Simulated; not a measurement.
**Question.** SrO (rock salt, Fm-3m) is relaxed with DFT-PBE with PAW potentials. What lattice parameters of the conventional cell result?

**Answer.** a = 5.195 Å.

**Question.** Is it a metal or does it have a gap at this level?

**Answer.** A gap of 3.33 eV, indirect.

Measured, for comparison: a (Å) 5.160 [room temperature; 300 K; as given in Juan A. Santana, Jaron T. Krogel, Paul R. C. Kent et al., The Journal of Chemical Physics (2016), arXiv:1608.06321] against 5.195. The calculation is for a static lattice.

Symmetry was held in the PBE relaxation. Spin–orbit coupling is left out wherever it is not named.

Potentials: the later of the program's two PAW sets.
